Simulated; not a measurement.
Results of PBE (plane waves, PAW) for chalcopyrite CdSnP2.

Settings: plane-wave cutoff 520 eV, 8×8×8 k mesh, Fermi–Dirac smearing 0.01 eV, scalar-relativistic PAW data made under PBE.

The volume is varied about its equilibrium value.

Shape and atoms are relaxed at each volume.

```
V (Å³/atom)  P (GPa)  direct gap at Γ (eV)
-----------  -------  --------------------
25.139          2.57                 0.433
25.663          1.21                 0.340
26.187          0.00                 0.250
26.711         -1.08                 0.163
27.234         -2.04                 0.079
```

A straight line through the gaps at Γ against ln V gives a volume deformation potential dE_g(Γ)/d ln V of -4.4 eV: the gap at Γ widens under compression.

Measured, for comparison: band gap 1.17 eV (temperature not stated, not corrected to a static lattice, direct or pseudo-direct at Γ; as tabulated in Ghosh et al. (2024), arXiv:2401.16805).

Note: the relaxation could not lower the start's symmetry, so the cell can be a saddle point above a distorted one.

Spin–orbit coupling is not included; it would narrow these gaps slightly.
